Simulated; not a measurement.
Task: CeO$_{2}$ (fluorite, Fm-3m) is relaxed with plane-wave PAW r²SCAN. What lattice parameters of the conventional cell result?

Result: a = 5.437 Å.

Task: Is it a metal or does it have a gap at this level?

Result: A gap of 2.20 eV, indirect.

Measured, for comparison: a (Å) 5.391 [0 K or low temperature; 0 K; as given in arXiv:2411.06536] against 5.437. The calculation is for a static lattice.

The cell was relaxed with r²SCAN under the symmetry of its start; phonons on a q-mesh show no instability. The workflow began spin-polarised and lost its moments. The volume moved by -22 % from the start of the relaxation. The 4f shell is in the valence. No Hubbard U is applied. Scalar-relativistic: spin–orbit coupling is off unless named, which matters more the heavier the elements.

Potentials: the later of the program's two PAW sets.
